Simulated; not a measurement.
**Ag(CO)F (CAgFO): one molecule under many settings**

How do the results and run time of Ag(CO)F (CAgFO) respond when the settings are drawn wide?

Method: the settings change from run to run; program: unnamed code, Gaussian basis.

2 further runs of the same task are left out: 2 set aside as unsound or not needed. Runs told in other sessions of the task aren't counted.

## 1. The relaxed structure

The geometry comes from an earlier relaxation with PBE-D4 in a triple-zeta def2 set; it is a stationary point. Ag takes a core potential in def2 sets; no spin-orbit term is included.

4 atoms, charge 0, spin multiplicity 1.

Atoms are counted from 1 here; the program's logs count them from 0.

Bond lengths: Ag1–C2 1.918 Å, Ag1–F4 1.937 Å, C2–O3 1.140 Å. Angles: C2–Ag1–F4 179.6°, Ag1–C2–O3 179.2°.

## 2. r2SCAN0/def2-TZVPP

This run has finite nuclei, a point charge of 2.00 e beside it.

Contents of in.yaml:

```yaml
crystal:
  periodic: [false, false, false]
  atoms:
    - {symbol: Ag, position_ang: [-0.009448, 0.010417, -0.759951]}
    - {symbol: C, position_ang: [0.004401, 0.000307, 1.158309]}
    - {symbol: O, position_ang: [0.020685, -0.018398, 2.298455]}
    - {symbol: F, position_ang: [-0.015628, 0.007674, -2.696812]}
basis:
  gaussian: {orbitals: def2-TZVPP, nuclear_model: gaussian, point_charges: [{charge: 2.00, position_ang: [2.877, -0.470, -0.017]}]}
hamiltonian: {xc: {name: r2SCAN0}}
scf: {omitted_lower_state_checks: [starts]}
output: {forces: true}
```

Command:

```bash
$ dft run in.yaml --threads 4 --pin off --events-out ev --progress --plain --max-ram 3916MiB
```

Log:

```text
Functional definition: r2SCAN0
  name "r2SCAN0"
  cite "Bursch, Neugebauer, Ehlert & Grimme, J. Chem. Phys. 156, 134105 (2022) doi:10.1063/5.0086040"
  cite "Furness, Kaplan, Ning, Perdew & Sun, J. Phys. Chem. Lett. 11, 8208 (2020) doi:10.1021/acs.jpclett.0c02405"
  cite "Furness, Kaplan, Ning, Perdew & Sun, J. Phys. Chem. Lett. 11, 9248 (2020) doi:10.1021/acs.jpclett.0c03077"
  parent r2scan
  parameter a = 0.25
  parameter k0 = 0.174
  parameter k1 = 0.065
  parameter a1 = 4.9479
  exchange = (1 - a)*r2scan_x(k0 = k0, k1 = k1, a1 = a1) + a*exact_x
  correlation = r2scan_c
these checks for a lower state are left out or cut short: starts
873 factors; their error is unknown
mean field evaluation 1: about -9797.7312 eV, gradient 4.5e1 eV
mean field evaluation 2: about -9709.9191 eV, gradient 2.1e2 eV
mean field evaluation 4: about -9800.6965 eV, gradient 1.8e1 eV
mean field evaluation 8: about -9801.1812 eV, gradient 1.9e-1 eV
mean field evaluation 16: about -9801.2331 eV, gradient 7.3e-4 eV
mean field -9801.23310287 eV, -360.1886730161 hartree, gradient 4.3e-5 eV, S^2 0.000000; 0 other end points of the search recorded, 0 dependent functions left out
the calculation of the forces begins
reference -9801.23311597 eV, -360.1886734976 hartree; 21, 21 occupied and 128, 128 virtual orbitals, 873 factors
Total energy: -9801.23311597 eV, -360.1886734976 hartree
Atom 0 at    -0.009448     0.010417    -0.759951 Å, force     1.860872    -0.314297    -1.354825 eV/Å
Atom 1 at     0.004401     0.000307     1.158309 Å, force     0.171094    -0.095174     4.344692 eV/Å
Atom 2 at     0.020685    -0.018398     2.298455 Å, force    -0.180852     0.093050    -3.744770 eV/Å
Atom 3 at    -0.015628     0.007674    -2.696812 Å, force     0.508626    -0.076376     1.759488 eV/Å
Dipole moment:    -1.209326     0.200334     0.923987 e Å
Checks for a lower state left out: starts
```

Wall time 2.9 s (4 threads of Arm Neoverse V1, shared host).

Largest force 4.349 eV/Å, dipole 7.37 D.

## 3. PBE0/def2-TZVPP

This run has multiplicity 3, atoms shaken by 0.08 Å, D4 dispersion.

Contents of in.yaml:

```yaml
crystal:
  periodic: [false, false, false]
  atoms:
    - {symbol: Ag, position_ang: [-0.035352, 0.164069, -0.804523]}
    - {symbol: C, position_ang: [-0.022877, -0.049508, 1.169796]}
    - {symbol: O, position_ang: [0.067564, 0.046047, 2.320684]}
    - {symbol: F, position_ang: [0.059434, 0.082715, -2.614196]}
basis:
  gaussian: {orbitals: def2-TZVPP}
magnetization: {spin_polarized: true, initial_magnetization: 2}
hamiltonian: {xc: {name: PBE0}, dispersion: d4}
scf: {omitted_lower_state_checks: [starts]}
output: {forces: true}
```

The command is unchanged.

Log (excerpt; [...] marks lines left out):

```text
Functional definition: PBE0
  name "PBE0"
  cite "Adamo & Barone, J. Chem. Phys. 110, 6158 (1999) doi:10.1063/1.478522"
  cite "Perdew, Burke & Ernzerhof, Phys. Rev. Lett. 77, 3865 (1996) doi:10.1103/PhysRevLett.77.3865"
  parent pbe
[...]
873 factors; their error is unknown
[...]
mean field -9792.93309687 eV, -359.8836534215 hartree, gradient 1.7e-6 eV, S^2 2.004501; 0 other end points of the search recorded, 0 dependent functions left out
[...]
reference -9792.93313503 eV, -359.8836548239 hartree; 22, 20 occupied and 127, 129 virtual orbitals, 873 factors
Total energy: -9792.99235987 eV, -359.8858312966 hartree
Atom 0 at    -0.035352     0.164069    -0.804523 Å, force     0.113673     0.481458     2.285450 eV/Å
Atom 1 at    -0.022877    -0.049508     1.169796 Å, force    -0.179081    -0.874342    -0.452674 eV/Å
Atom 2 at     0.067564     0.046047     2.320684 Å, force     0.060177     0.539660     0.541401 eV/Å
Atom 3 at     0.059434     0.082715    -2.614196 Å, force     0.005232    -0.146775    -2.374177 eV/Å
Dipole moment:    -0.061672    -0.073455    -0.073898 e Å
Checks for a lower state left out: starts
```

Wall time 8.5 s (4 threads of Arm Neoverse V1, shared host).

Largest force 2.379 eV/Å, dipole 0.58 D, ⟨S²⟩ 2.005.

## 4. revPBE0/def2-mTZVP

Options: charge +1, multiplicity 2, density fitting with def2-universal-jkfit, D4 dispersion.

Contents of in.yaml:

```yaml
crystal:
  periodic: [false, false, false]
  atoms:
    - {symbol: Ag, position_ang: [-0.009448, 0.010417, -0.759951]}
    - {symbol: C, position_ang: [0.004401, 0.000307, 1.158309]}
    - {symbol: O, position_ang: [0.020685, -0.018398, 2.298455]}
    - {symbol: F, position_ang: [-0.015628, 0.007674, -2.696812]}
basis:
  gaussian: {orbitals: def2-mTZVP, fitting: {mean_field: def2-universal-jkfit}}
total_charge: 1
magnetization: {spin_polarized: true, initial_magnetization: 1}
hamiltonian: {xc: {name: revPBE0}, dispersion: d4}
scf: {omitted_lower_state_checks: [starts]}
```

Launched as before.

Log (excerpt; [...] marks lines left out):

```text
Functional definition: revPBE0
  name "revPBE0"
  cite "Zhang & Yang, Phys. Rev. Lett. 80, 890 (1998) doi:10.1103/PhysRevLett.80.890"
  cite "Adamo & Barone, J. Chem. Phys. 110, 6158 (1999) doi:10.1063/1.478522"
  cite "Perdew, Burke & Ernzerhof, Phys. Rev. Lett. 77, 3865 (1996) doi:10.1103/PhysRevLett.77.3865"
[...]
484 factors; integrals over basis functions are off by at most 1.6e0 eV
[...]
mean field -9790.26942843 eV, -359.7857654119 hartree, gradient 3.0e-6 eV, S^2 0.756177; 0 other end points of the search recorded, 0 dependent functions left out
reference -9790.26946726 eV, -359.7857668389 hartree; 21, 20 occupied and 74, 75 virtual orbitals, 484 factors
Total energy: -9790.41852957 eV, -359.7912447776 hartree
Checks for a lower state left out: starts
```

It took 2 s on 4 threads of Arm Neoverse V1, shared host.

⟨S²⟩ 0.756.

## 5. All runs side by side

| level | charge | multiplicity | geometry | functions | energy (eV) | time |
| --- | --- | --- | --- | --- | --- | --- |
| r2SCAN0/def2-TZVPP | 0 | 1 | relaxed, point charge | 149 | -9801.233 | 2.9 s |
| PBE0/def2-TZVPP | 0 | 3 | shaken | 149 | -9792.992 | 8.5 s |
| revPBE0/def2-mTZVP | 1 | 2 | relaxed | 95 | -9790.419 | 2 s |

## 6. Results

| quantity | value |
| --- | --- |
| runs | 3 |
| quickest | revPBE0/def2-mTZVP, 2 s |
| slowest | PBE0/def2-TZVPP, 8.5 s |

In words: The runs differ in state or geometry as well as level, so their energies can't be set against each other. Run time spans a factor of 4, from revPBE0/def2-mTZVP to PBE0/def2-TZVPP. The jobs differ in tasks and options as well as level.
